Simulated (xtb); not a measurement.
xtb input (GFN2-xTB):

```bash
xtb mol.xyz --gfn 2 --ohess tight --chrg 0 --uhf 0
```
mol.xyz:
```
4

B     -0.01158654     0.05074100    -0.03601152
F      1.27217839    -0.53423816    -0.01012903
F     -1.16415240    -0.75880931    -0.03189745
H     -0.06562841     1.27138611    -0.03727606
```

Output:

```
           -------------------------------------------------
          |                Calculation Setup                |
           -------------------------------------------------

           -------------------------------------------------
          |                 G F N 2 - x T B                 |
           -------------------------------------------------

        Reference                      10.1021/acs.jctc.8b01176
      * Hamiltonian:
        H0-scaling (s, p, d)           1.850000    2.230000    2.230000
        zeta-weighting                 0.500000
      * Dispersion:
        s8                             2.700000
        a1                             0.520000
        a2                             5.000000
        s9                             5.000000
      * Repulsion:
        kExp                           1.500000    1.000000
        rExp                           1.000000
      * Coulomb:
        alpha                          2.000000
        third order                    shell-resolved
        anisotropic                    true
        a3                             3.000000
        a5                             4.000000
        cn-shift                       1.200000
        cn-exp                         4.000000
        max-rad                        5.000000

          ...................................................
          :                      SETUP                      :
          :.................................................:
          :  # basis functions                  13          :
          :  # atomic orbitals                  13          :
          :  # shells                            7          :
          :  # electrons                        18          :
          :  max. iterations                   250          :
          :  Hamiltonian                  GFN2-xTB          :
          :  restarted?                      false          :
          :  GBSA solvation                  false          :
          :  PC potential                    false          :
          :  electronic temp.          300.0000000     K    :
          :  accuracy                    1.0000000          :
          :  -> integral cutoff          0.2500000E+02      :
          :  -> integral neglect         0.1000000E-07      :
          :  -> SCF convergence          0.1000000E-05 Eh   :
          :  -> wf. convergence          0.1000000E-03 e    :
          :  Broyden damping             0.4000000          :
          :  net charge                          0          :
          :  unpaired electrons                  0          :
          ...................................................

 iter      E             dE          RMSdq      gap      omega  full diag
   1    -11.1843963 -0.111844E+02  0.118E+01    6.60       0.0  T
   2    -11.2882997 -0.103903E+00  0.753E+00    4.44       1.0  T
   3    -11.2921057 -0.380594E-02  0.380E+00    5.66       1.0  T
   4    -11.3066437 -0.145381E-01  0.107E+00    5.23       1.0  T
   5    -11.3021324  0.451129E-02  0.120E+00    5.66       1.0  T
   6    -11.3081044 -0.597199E-02  0.330E-01    5.28       1.0  T
[...]
   full:       -0.036       0.453      -0.019       1.156
molecular quadrupole (traceless):
                xx          xy          yy          xz          yz          zz
 q only:       -1.575      -0.121       0.104      -0.023      -0.019       1.471
  q+dip:       -2.816      -0.284       0.915      -0.037      -0.007       1.901
   full:       -2.916      -0.206      -0.182      -0.050       0.027       3.098

           -------------------------------------------------
          |                Geometry Summary                 |
           -------------------------------------------------

      molecular mass/u    :       49.8157751
   center of mass at/Å    :        0.0428473      -0.4418866      -0.0210399
  moments of inertia/u·Å² :        0.6932788E+01   0.4649462E+02   0.5342705E+02
rotational constants/cm⁻¹ :        0.2431581E+01   0.3625717E+00   0.3155262E+00

 * 3 selected distances

     #   Z          #   Z                                           value/Å
     1   5 B        2   9 F                                       1.3058274 (max)
     1   5 B        3   9 F                                       1.3057927
     1   5 B        4   1 H                                       1.1676574 (min)

 * 2 distinct bonds (by element types)

   Z      Z             #   av. dist./Å        max./Å        min./Å
   1 H    5 B           1     1.1676574     1.1676574     1.1676574
   5 B    9 F           2     1.3058100     1.3058274     1.3057927

           -------------------------------------------------
          |               Frequency Printout                |
           -------------------------------------------------
 projected vibrational frequencies (cm⁻¹)
eigval :       -0.00    -0.00     0.00     0.00     0.00     0.00
eigval :      480.58   737.84   992.80  1157.66  1341.67  2684.53
 reduced masses (amu)
   1: 17.07   2: 17.66   3: 18.15   4: 18.26   5: 13.81   6: 10.65   7: 17.00   8:  5.55
   9:  2.53  10: 14.13  11: 12.81  12:  1.83
 IR intensities (km·mol⁻¹)
   1:  1.26   2:  0.26   3:  0.80   4:  0.18   5:  2.66   6:  4.04   7: 35.53   8:137.01
   9: 10.77  10:130.53  11:491.93  12: 90.09
 Raman intensities (Ä⁴*amu⁻¹)
   1:  0.00   2:  0.00   3:  0.00   4:  0.00   5:  0.00   6:  0.00   7:  0.00   8:  0.00
   9:  0.00  10:  0.00  11:  0.00  12:  0.00
 output can be read by thermo (or use thermo option).
 writing <g98.out> molden fake output.
 recommended (thermochemical) frequency scaling factor: 1.0
           -------------------------------------------------
          |             Thermodynamic Functions             |
           -------------------------------------------------

c2v symmetry found (for desy threshold:  0.10E+00) used in thermo

          ...................................................
          :                      SETUP                      :
          :.................................................:
          :  # frequencies                           6      :
          :  # imaginary freq.                       0      :
          :  linear?                             false      :
          :  only rotor calc.                    false      :
          :  symmetry                              c2v      :
          :  rotational number                       2      :
          :  scaling factor                  1.0000000      :
          :  rotor cutoff                   50.0000000 cm⁻¹ :
          :  imag. cutoff                  -20.0000000 cm⁻¹ :
          :.................................................:

    mode    ω/cm⁻¹     T·S(HO)/kcal·mol⁻¹    T·S(FR)/kcal·mol⁻¹   T·S(vib)
   ------------------------------------------------------------------------
   ------------------------------------------------------------------------

   temp. (K)  partition function   enthalpy   heat capacity  entropy
                                   cal/mol     cal/K/mol   cal/K/mol   J/K/mol
Note: The following floating-point exceptions are signalling: IEEE_DENORMAL
normal termination of xtb
 298.15  VIB   1.16                  253.781      2.801      1.141
         ROT  0.501E+04              888.752      2.981     19.912
         INT  0.580E+04             1142.533      5.782     21.053
         TR   0.340E+27             1481.254      4.968     37.624
         TOT                        2623.7874    10.7498    58.6769   245.5043

       T/K    H(0)-H(T)+PV         H(T)/Eh          T*S/Eh         G(T)/Eh
   ------------------------------------------------------------------------
    298.15    0.418127E-02    0.210285E-01    0.278793E-01   -0.685082E-02
   ------------------------------------------------------------------------

         :::::::::::::::::::::::::::::::::::::::::::::::::::::
         ::                  THERMODYNAMIC                  ::
         :::::::::::::::::::::::::::::::::::::::::::::::::::::
         :: total free energy         -11.311736291480 Eh   ::
         ::.................................................::
         :: total energy              -11.304885467842 Eh   ::
         :: zero point energy           0.016847209858 Eh   ::
         :: G(RRHO) w/o ZPVE           -0.023698033496 Eh   ::
         :: G(RRHO) contrib.           -0.006850823639 Eh   ::
         :::::::::::::::::::::::::::::::::::::::::::::::::::::

optimized geometry written to: xtbopt.xyz

           -------------------------------------------------
          | TOTAL ENERGY              -11.304885467842 Eh   |
          | TOTAL ENTHALPY            -11.283856986656 Eh   |
          | TOTAL FREE ENERGY         -11.311736291480 Eh   |
          | GRADIENT NORM               0.001276448950 Eh/α |
          | HOMO-LUMO GAP               6.318633566976 eV   |
           -------------------------------------------------

------------------------------------------------------------------------
------------------------------------------------------------------------
 total:
 SCF:
 ANC optimizer:
 analytical hessian:
```
